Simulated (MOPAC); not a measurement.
Input file for MOPAC: AM1 on BN, 2S+1 = 3, a point of a bond scan (R = 2.636 Å).

```
AM1 1SCF PRECISE CHARGE=0 UHF MS=1 THREADS=1
BN

B     -0.00000000 1    -0.00000000 1    -0.76883392 1
N      0.00000000 1     0.00000000 1     1.86716808 1
```

It printed:

```
*******************************************************************************
 **                                                                           **
 **                              MOPAC v23.2.5                                **
 **                                                                           **
 *******************************************************************************
 ** MOPAC's Digital Object Identifier: https://doi.org/10.5281/zenodo.6511958 **
 **                                                                           **
 ** Please cite the open-source release paper for use of this MOPAC version:  **
 ** J. E. Moussa and J. J. P. Stewart (2026)                                  **
 ** MOPAC: An open-source semiempirical molecular orbital program             **
 ** J. Open Source Softw., 11(119), 8025, https://doi.org/10.21105/joss.08025 **
 *******************************************************************************

                              AM1 CALCULATION RESULTS

 *******************************************************************************
 *  AM1        - The AM1 Hamiltonian to be used
 *  UHF        - UNRESTRICTED HARTREE-FOCK CALCULATION
 *
 *
 *
 *                 CHARGE ON SYSTEM = 0
 *
 *
 *
 *  MS=        - IN MECI, MAGNETIC COMPONENT OF SPIN =  1.0
 *  PRECISE    - TIGHTER CRITERIA TO BE USED
 *  1SCF       - DO 1 SCF AND THEN STOP
 *  THREADS=1  - MULTI-THREADING NOT USED
 *  T=         - A TIME OF 172800.0 SECONDS REQUESTED
 *  DUMP=N     - RESTART FILE WRITTEN EVERY 7200.0 SECONDS REQUESTED
 *******************************************************************************
AM1 1SCF PRECISE CHARGE=0 UHF MS=1 THREADS=1
 BN

   ATOM   CHEMICAL          X               Y               Z
  NUMBER   SYMBOL      (ANGSTROMS)     (ANGSTROMS)     (ANGSTROMS)

     1       B         -0.00000000  *  -0.00000000  *  -0.76883392  *
     2       N          0.00000000  *   0.00000000  *   1.86716808  *



          CARTESIAN COORDINATES

    NO.       ATOM           X           Y           Z

     1         B         -0.0000     -0.0000     -0.7688
     2         N          0.0000      0.0000      1.8672

  B: (AM1): M.J.S. DEWAR ET AL, ORGANOMETALLICS, 7, 513-521 (1988)
  N: (AM1): M.J.S. DEWAR ET AL, J. AM. CHEM. SOC. 107 3902-3909 (1985)

           Empirical Formula: N B  =     2 atoms



      MOLECULAR POINT GROUP   :   C*v


          UHF CALCULATION, NO. OF ALPHA ELECTRONS =    5
                           NO. OF BETA  ELECTRONS =    3

 -------------------------------------------------------------------------------
 AM1 1SCF PRECISE CHARGE=0 UHF MS=1 THREADS=1
 BN



     1SCF WAS SPECIFIED, SO BFGS WAS NOT USED
     SCF FIELD WAS ACHIEVED


                              AM1 CALCULATION
                                                       MOPAC v23.2.5 Linux




          FINAL HEAT OF FORMATION =        242.59717 KCAL/MOL =    1015.02654 KJ/MOL


          COSMO AREA              =         78.43 SQUARE ANGSTROMS
          COSMO VOLUME            =         58.76 CUBIC ANGSTROMS

          IONIZATION POTENTIAL    =          5.663254 EV
          ALPHA SOMO LUMO (EV)    =        -11.685  2.004
          BETA  SOMO LUMO (EV)    =         -5.663  1.569
          NO. OF ALPHA ELECTRONS  =          5
          NO. OF BETA  ELECTRONS  =          3
          MOLECULAR WEIGHT        =         24.8167         POINT GROUP:  C*v

          MOLECULAR DIMENSIONS (Angstroms)

            Atom       Atom       Distance
            N     2    B     1     2.63600
            N     2    B     1     0.00000
            B     1    N     2     0.00000


          SCF CALCULATIONS        =          1





   ATOM   CHEMICAL          X               Y               Z
  NUMBER   SYMBOL      (ANGSTROMS)     (ANGSTROMS)     (ANGSTROMS)

     1       B         -0.00000000  *  -0.00000000  *  -0.76883392  *
     2       N          0.00000000  *   0.00000000  *   1.86716808  *

                             CARTESIAN COORDINATES

   1    B       -0.000000000    -0.000000000    -0.768833920
   2    N        0.000000000     0.000000000     1.867168080


           Empirical Formula: N B  =     2 atoms



      MOLECULAR POINT GROUP   :   C*v


          ALPHA EIGENVALUES
 -28.34138 -15.22264 -11.99665 -11.99665 -11.68513   2.00356   2.00356   2.93143


           BETA EIGENVALUES
 -19.57858 -16.59589  -5.66325   1.56934   1.56934   1.67335   2.27709   2.27709


              NET ATOMIC CHARGES AND DIPOLE CONTRIBUTIONS

  ATOM NO.   TYPE          CHARGE      No. of ELECS.   s-Pop       p-Pop
    1          B           0.165136        2.8349     1.99612     0.83875
    2          N          -0.165136        5.1651     1.99876     3.16638
 DIPOLE           X         Y         Z       TOTAL
 POINT-CHG.     0.000     0.000    -2.091     2.091
 HYBRID        -0.000     0.000     0.070     0.070
 SUM           -0.000     0.000    -2.020     2.020


          ATOMIC ORBITAL ELECTRON POPULATIONS

     Atom    s        px        py        pz
    1  B   1.99612   0.00020   0.00020   0.83834
    2  N   1.99876   0.99980   0.99980   1.16679


                    (SZ)    =    1.000000
                    (S**2)  =    2.769905


          ATOMIC ORBITAL SPIN POPULATIONS

    Atom   Total    s     px     py     pz
         Atomic
    1  B -0.8211  0.004  0.000  0.000 -0.825
    2  N  2.8211  0.000  1.000  1.000  0.821

 **********************
 *                    *
 * JOB ENDED NORMALLY *
 *                    *
 **********************




 == MOPAC DONE ==
```

The run finished. Its determinant has ⟨S²⟩ = 2.77, a mixture of spin states.

Cost: around 0.03 core-seconds (rough).
